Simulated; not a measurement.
# HCN (hydrogen cyanide): a chain of runs

Aim: a series of 8 runs (revPBE/cc-pVDZ, U-revPBE/cc-pVDZ) of CHN. 

The calculation is run with an electronic-structure code.

**Measured values to compare with.**

From NIST CCCBDB, for the gas: vertical ionisation energy 13.61 eV.

How close the calculation comes is told below.

**1. The structure to begin with**

HCN: 3 atoms, total charge 0, spin state singlet. As SMILES, `C#N`. The shape is that of a PBE0-D4/def2-TZVP optimisation.

Bond lengths: C1–N2 1.146 Å, C1–H3 1.069 Å. Angles: N2–C1–H3 180.0°.

**2. A single-point energy at revPBE/cc-pVDZ (run 1)**

Input file job.yaml:

```yaml
crystal:
  periodic: [false, false, false]
  atoms:
    - {symbol: C, position_ang: [-0.005600, -0.024400, -0.005600]}
    - {symbol: "N", position_ang: [0.252000, 1.061000, 0.255200]}
    - {symbol: H, position_ang: [-0.246400, -1.036600, -0.249500]}
basis:
  gaussian:
    orbitals: cc-pVDZ
total_charge: 0
hamiltonian:
  xc: {name: revPBE}
output: {orbitals: {seedname: orbitals}}
```

Launch:

```
$ dft run job.yaml --threads 1 --pin off --max-ram 2610MiB --events-out events.jsonl --progress --plain --runs-dir runs
```

Standard output:

```text
Warning: RAYON_NUM_THREADS=1 ignored (pool sized by the plan → 1); use --threads N
Functional definition: revPBE
  name "revPBE"
  parameter kappa = 1.245
  parameter beta = 0.06672455060314922
  exchange = pbe_x(kappa = kappa, mu = beta*pi^2/3)
  correlation = pbe_c(beta = beta)
313 factors; integrals over basis functions are off by at most 1.2e-3 eV
mean field evaluation 1: about -2538.5487 eV, gradient 3.7e1 eV
mean field evaluation 2: about -2527.9388 eV, gradient 7.5e1 eV
mean field evaluation 4: about -2541.7317 eV, gradient 2.1e0 eV
mean field evaluation 8: about -2541.7411 eV, gradient 5.0e-2 eV
mean field -2541.74108758 eV, -93.4072621144 hartree, gradient 3.2e-5 eV, S^2 0.000000; 0 other end points of the search recorded, 0 dependent functions left out
reference -2541.74110855 eV, -93.4072628851 hartree; 7, 7 occupied and 26, 26 virtual orbitals, 313 factors
Total energy: -2541.74110855 eV, -93.4072628851 hartree
```

Run time: 0.36 s. Hardware: 1 thread of Arm Neoverse V1, shared host.

**3. The energy at U-revPBE/cc-pVDZ (fill excite 0 0, maximum overlap yes) (run 2)**

Input file job.yaml:

```yaml
crystal:
  periodic: [false, false, false]
  atoms:
    - {symbol: C, position_ang: [-0.005600, -0.024400, -0.005600]}
    - {symbol: N, position_ang: [0.252000, 1.061000, 0.255200]}
    - {symbol: H, position_ang: [-0.246400, -1.036600, -0.249500]}
basis:
  gaussian:
    orbitals: cc-pVDZ
    initial_orbitals: start.molden
    maximum_overlap: true
magnetization:
  spin_polarized: true
hamiltonian:
  xc: {name: revPBE}
output: {orbitals: {seedname: orbitals}}
```

Launch:

```
$ dft run job.yaml --threads 1 --pin off --max-ram 2610MiB --events-out events.jsonl --progress --plain --runs-dir runs
```

Standard output, shortened:

```text
Warning: RAYON_NUM_THREADS=1 ignored (pool sized by the plan → 1); use --threads N
[... 2 set-up lines as earlier in the session ...]
[...]
313 factors; integrals over basis functions are off by at most 1.2e-3 eV
[...]
mean field -2533.41955129 eV, -93.1014512964 hartree, gradient 1.6e-6 eV, S^2 0.999689; 0 other end points of the search recorded, 0 dependent functions left out
reference -2533.41957158 eV, -93.1014520422 hartree; 7, 7 occupied and 26, 26 virtual orbitals, 313 factors
Total energy: -2533.41957158 eV, -93.1014520422 hartree
Checks for a lower state left out: stability, starts, cluster_reference, orbital_swaps, neighbouring_geometries, increment
```

It took 1.6 s on 1 thread of Arm Neoverse V1, shared host.

Runs 3 to 4 aren't shown in full; the table further down has their settings and results.

**4. The doublet cation: the energy at U-revPBE/cc-pVDZ (fill hole 1, maximum overlap yes) (run 5)**

Input file run.yaml:

```yaml
crystal:
  periodic: [false, false, false]
  atoms:
    - {symbol: C, position_ang: [-0.005600, -0.024400, -0.005600]}
    - {symbol: "N", position_ang: [0.252000, 1.061000, 0.255200]}
    - {symbol: H, position_ang: [-0.246400, -1.036600, -0.249500]}
basis:
  gaussian: {orbitals: cc-pVDZ, initial_orbitals: start.molden, maximum_overlap: true}
total_charge: 1
hamiltonian: {xc: {name: revPBE}}
magnetization: {spin_polarized: true, initial_magnetization: 1}
```

Launch:

```
$ dft run run.yaml --threads 1 --pin off --max-ram 2610MiB --events-out events.jsonl --progress --plain --runs-dir runs
```

Standard output, shortened:

```text
Warning: RAYON_NUM_THREADS=1 ignored (pool sized by the plan → 1); use --threads N
[... 2 set-up lines as earlier in the session ...]
[...]
313 factors; integrals over basis functions are off by at most 1.2e-3 eV
[...]
mean field -2246.13317418 eV, -82.5438716673 hartree, gradient 1.6e-6 eV, S^2 0.767516; 0 other end points of the search recorded, 0 dependent functions left out
reference -2246.13319148 eV, -82.5438723031 hartree; 7, 6 occupied and 26, 27 virtual orbitals, 313 factors
Total energy: -2246.13319148 eV, -82.5438723031 hartree
Checks for a lower state left out: stability, starts, cluster_reference, orbital_swaps, neighbouring_geometries, increment
```

Wall time 1.8 s (1 thread of Arm Neoverse V1, shared host).

Runs 6 to 7 aren't shown in full; the table further down has their settings and results.

**5. The doublet cation: a single-point energy at U-revPBE/cc-pVDZ (run 8)**

Input file molecule.yaml:

```yaml
basis:
  gaussian: {orbitals: cc-pVDZ}
crystal:
  periodic: [false, false, false]
  atoms:
    - symbol: C
      position_ang: [-0.005600, -0.024400, -0.005600]
    - symbol: "N"
      position_ang: [0.252000, 1.061000, 0.255200]
    - symbol: H
      position_ang: [-0.246400, -1.036600, -0.249500]
hamiltonian: {xc: {name: revPBE}}
total_charge: 1
magnetization: {spin_polarized: true, initial_magnetization: 1}
```

Launch:

```
$ dft run molecule.yaml --threads 1 --pin off --max-ram 2610MiB --events-out events.jsonl --progress --plain --runs-dir runs
```

Standard output, shortened:

```text
Warning: RAYON_NUM_THREADS=1 ignored (pool sized by the plan → 1); use --threads N
[... 2 set-up lines as earlier in the session ...]
[...]
313 factors; integrals over basis functions are off by at most 1.2e-3 eV
[...]
mean field -2528.14124332 eV, -92.9074770562 hartree, gradient 2.7e-6 eV, S^2 0.755925; 9 other end points of the search recorded, 0 dependent functions left out
reference -2528.14126156 eV, -92.9074777268 hartree; 7, 6 occupied and 26, 27 virtual orbitals, 313 factors
Total energy: -2528.14126156 eV, -92.9074777268 hartree
```

Run time: 12 s. Hardware: 1 thread of Arm Neoverse V1, shared host.

**6. The series**

| run | level | starting guess | maximum overlap | partner | energy (Eh) | wall time |
| --- | --- | --- | --- | --- | --- | --- |
| 1 | revPBE/cc-pVDZ | – | – | base | -93.407263 | 0.36 s |
| 2 | U-revPBE/cc-pVDZ (fill excite 0 0, maximum overlap yes) | ground-state orbitals | yes | excited | -93.101452 | 1.6 s |
| 3 | U-revPBE/cc-pVDZ | – | – | triplet | -93.152428 | 23 s |
| 4 | U-revPBE/cc-pVDZ (fill excite 0 2, maximum overlap yes) | ground-state orbitals | yes | excited | -93.011832 | 2.1 s |
| 5 | U-revPBE/cc-pVDZ (fill hole 1, maximum overlap yes) | ground-state orbitals | yes | core hole | -82.543872 | 1.8 s |
| 6 | U-revPBE/cc-pVDZ (fill hole 0, maximum overlap yes) | ground-state orbitals | yes | core hole | -78.376955 | 1.9 s |
| 7 | U-revPBE/cc-pVDZ (fill hole 4, maximum overlap yes) | ground-state orbitals | yes | valence hole | -92.901188 | 2.6 s |
| 8 | U-revPBE/cc-pVDZ | – | – | cation | -92.907478 | 12 s |

**7. What came out**

| quantity | value |
| --- | --- |
| doublet cation, run 8: total energy | -92.90748 Eh |
| doublet cation, run 8: ⟨S²⟩ | 0.756 |
| vertical ionisation energy (to the doublet cation) | 13.600 eV |
| vertical energy of the triplet above the singlet | 6.934 eV |

In words: Removing an electron at fixed nuclei costs 13.60 eV (314 kcal/mol). −ε(HOMO) before ionisation, 8.74 eV, is 4.86 eV below this ionisation energy. The measured vertical value is 13.61 eV (NIST CCCBDB): this level is 0.01 eV (0.1 %) too low. At this shape the triplet lies 6.93 eV (669 kJ/mol) above the singlet. Spin contamination of the reference: run 4 ⟨S²⟩ = 1.00, run 2 ⟨S²⟩ = 1.00. Where it is this large, the reference is a mixture of spin states, and values that rest on it are in doubt. All runs together took 45 s, the longest 23 s.
